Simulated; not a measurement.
# SiH₅ (doublet): one geometry, many settings at distance Si1–H5 along a hydrogen transfer = 1.528 Å

Aim: run SiH₅ (doublet) at one geometry under a spread of methods and options, and see what each costs and gives.

Method: the settings change from run to run; program: unnamed code, Gaussian basis.

11 further runs of the same task are left out: 1 for a mislabelled method, 8 that didn't finish, 2 set aside as unsound or not needed.

**1. What is computed**

The geometry derives from fragments relaxed apart (PBE0/def2-TZVP) and kept rigid, so it is no stationary point. A hydrogen atom is moved between rigid fragments.

6 atoms, charge 0, spin multiplicity 2.

Atoms are counted from 1 here; the program's logs count them from 0.

Bond lengths: Si1–H2 1.485 Å, Si1–H3 1.485 Å, Si1–H4 1.485 Å, Si1–H5 1.528 Å. Angles: H2–Si1–H3 109.5°, H2–Si1–H4 109.5°, H2–Si1–H5 109.5°, H3–Si1–H4 109.5°, H3–Si1–H5 109.5°, H4–Si1–H5 109.5°.

Coordinates:

```xyz
6
charge 0, multiplicity 2
Si   -0.0783    0.0000    0.0000
H    -0.5732    1.3997    0.0000
H    -0.5732   -0.6999    1.2122
H    -0.5732   -0.6999   -1.2122
H     1.4497    0.0000    0.0000
H     2.4517    0.0000    0.0000
```

**2. MP2 on UHF/6-31G**

in.yaml reads:

```yaml
crystal:
  periodic: [false, false, false]
  atoms:
    - {symbol: Si, position_ang: [-0.078303, 0.000000, 0.000000]}
    - {symbol: H, position_ang: [-0.573175, 1.399708, 0.000000]}
    - {symbol: H, position_ang: [-0.573175, -0.699854, 1.212183]}
    - {symbol: H, position_ang: [-0.573175, -0.699854, -1.212183]}
    - {symbol: H, position_ang: [1.449697, 0.000000, 0.000000]}
    - {symbol: H, position_ang: [2.451697, 0.000000, 0.000000]}
basis:
  gaussian: {orbitals: 6-31G}
magnetization: {spin_polarized: true, initial_magnetization: 1}
correlation: {method: mp2, electrons: outside_noble_gas}
```

On the command line:

```
$ dft run in.yaml --threads 1 --pin off --events-out ev --progress --plain --max-ram 2393MiB
```

The program printed:

```text
Functional definition: HF
  name "HF"
  cite "Fock, Z. Phys. 61, 126 (1930) doi:10.1007/BF01340294"
  parent pbe
  exchange = exact_x
  correlation = 0
300 factors; integrals over basis functions are off by at most 5.8e-4 eV
mean field evaluation 1: about -7935.3994 eV, gradient 6.9e0 eV
mean field evaluation 2: about -7935.4031 eV, gradient 6.9e0 eV
mean field evaluation 4: about -7936.0962 eV, gradient 1.0e0 eV
mean field evaluation 8: about -7936.1234 eV, gradient 4.8e-3 eV
mean field -7936.12335943 eV, -291.6471541614 hartree, gradient 7.9e-6 eV, S^2 0.770765; 0 other end points of the search recorded, 0 dependent functions left out
5 core orbitals not correlated: weight in the atoms' cores, before any rotation towards them, 1.000 or more for the frozen orbitals, at most 0.000 for the correlated occupied ones
reference -7936.12335943 eV, -291.6471541614 hartree; 5, 4 occupied and 13, 14 virtual orbitals, 300 factors
second order -1.76494016 eV of doubles, -0.00000000 eV of singles
Total energy: -7937.88829959 eV, -291.7120145160 hartree
```

Wall time 0.21 s (1 thread of Arm Neoverse N1, shared host).

From the report: ⟨S²⟩ of the determinant 0.771 (pure doublet: 0.75).

**3. NEVPT2(7,7)/6-31G**

Changes to in.yaml since step 2:

```diff
@@ -11,3 +11,4 @@
   gaussian: {orbitals: 6-31G}
-magnetization: {spin_polarized: true, initial_magnetization: 1}
-correlation: {method: mp2, electrons: outside_noble_gas}
+magnetization: {spin_polarized: false, initial_magnetization: 1}
+correlation: {method: sc_nevpt2, electrons: outside_noble_gas, active_space: {window: {electrons: 7, orbitals: 7}}}
+output: {forces: true}
```

Launched as before.

The program printed, shortened:

```text
Functional definition: HF
  name "HF"
  cite "Fock, Z. Phys. 61, 126 (1930) doi:10.1007/BF01340294"
  parent pbe
[...]
300 factors; integrals over basis functions are off by at most 5.8e-4 eV
[...]
mean field -7935.96688196 eV, -291.6414037203 hartree, gradient 1.4e-6 eV, S^2 0.750000; 0 other end points of the search recorded, 0 dependent functions left out
reference -7935.96688196 eV, -291.6414037203 hartree; 10, 9 occupied and 13, 14 virtual orbitals, 300 factors
state -7937.37268194 eV, -291.6930659167 hartree
state -7937.37268194 eV, -291.6930659167 hartree; corrected -7938.25373611 eV, -291.7254440603 hartree
[...]
Total energy: -7938.25373611 eV, -291.7254440603 hartree
Atom 0 at    -0.078303     0.000000     0.000000 Å, force    -1.803604     0.189873    -0.000000 eV/Å
Atom 1 at    -0.573175     1.399708     0.000000 Å, force    -0.097034     0.354289     0.000000 eV/Å
Atom 2 at    -0.573175    -0.699854     1.212183 Å, force    -0.186224    -0.279742     0.513221 eV/Å
Atom 3 at    -0.573175    -0.699854    -1.212183 Å, force    -0.186224    -0.279742    -0.513221 eV/Å
Atom 4 at     1.449697     0.000000     0.000000 Å, force     1.395688     0.015441    -0.000000 eV/Å
Atom 5 at     2.451697     0.000000     0.000000 Å, force     0.877397    -0.000119     0.000000 eV/Å
Dipole moment:    -0.043275    -0.014701    -0.000000 e Å
```

It took 5 s on 1 thread of Arm Neoverse N1, shared host.

From the report: 625 determinants; active occupations 1.98, 1.97, 1.97, 1.00, 0.03, 0.02, 0.02.

**4. CCSDT/6-31G**

Changes to in.yaml since step 3:

```diff
@@ -11,4 +11,4 @@
   gaussian: {orbitals: 6-31G}
-magnetization: {spin_polarized: false, initial_magnetization: 1}
-correlation: {method: sc_nevpt2, electrons: outside_noble_gas, active_space: {window: {electrons: 7, orbitals: 7}}}
-output: {forces: true}
+magnetization: {spin_polarized: true, initial_magnetization: 1}
+hamiltonian: {xc: {name: PBE0}}
+correlation: {method: ccsdt, electrons: all, diis_vectors: 12}
```

The command is unchanged.

The program printed, shortened:

```text
Functional definition: PBE0
  name "PBE0"
  cite "Adamo & Barone, J. Chem. Phys. 110, 6158 (1999) doi:10.1063/1.478522"
  cite "Perdew, Burke & Ernzerhof, Phys. Rev. Lett. 77, 3865 (1996) doi:10.1103/PhysRevLett.77.3865"
  parent pbe
[...]
506 factors; integrals over basis functions are off by at most 7.9e-8 eV
[...]
mean field -7950.83735410 eV, -292.1878834920 hartree, gradient 1.7e-6 eV, S^2 0.756473; 0 other end points of the search recorded, 0 dependent functions left out
reference -7935.92071637 eV, -291.6397071662 hartree; 10, 9 occupied and 13, 14 virtual orbitals, 506 factors
second order -1.97627247 eV of doubles, -0.15441332 eV of singles
cycle   1  -2.55883475 eV  change   -4.3e-1 eV  update   5.4e-2
[...]
cycle  12  -2.81021818 eV  change    8.2e-7 eV  update   1.4e-6
Total energy: -7938.73093455 eV, -291.7429807796 hartree
```

It took 6.5 s on 1 thread of Arm Neoverse N1, shared host.

From the report: ⟨S²⟩ of the determinant 0.756 (pure doublet: 0.75); correlation -2.8102 eV; T1 0.010; largest double amplitude 0.05. The orbitals are Kohn-Sham ones, so correlation energy and T1 don't compare with those on Hartree-Fock orbitals.

**5. All runs side by side**

Where basis and cores are those of an earlier FCI/6-31G run (-7938.6371 eV), and the state is the same kind, the miss against it is given.

```tsv
level	correlated	functions	energy (eV)	from FCI (meV)	time
MP2 on UHF/6-31G	outside noble gas	23	-7937.8883	748.8	0.21 s
NEVPT2(7,7)/6-31G	outside noble gas	23	-7938.2537	383.4	5 s
CCSDT/6-31G (on PBE0 orbitals)	all	23	-7938.7309		6.5 s
```

**6. Summary of results**

| quantity | value |
| --- | --- |
| runs | 3 |
| quickest | MP2 on UHF/6-31G, 0.21 s |
| slowest | CCSDT/6-31G (on PBE0 orbitals), 6.5 s |

Total energies in different bases, with other cores or another treatment of relativity can't be set against each other. CCSDT/6-31G (on PBE0 orbitals) took 31 times as long as MP2 on UHF/6-31G; the jobs differ in more than the method. Among the correlated runs with a miss given, it spans +383 to +749 meV.
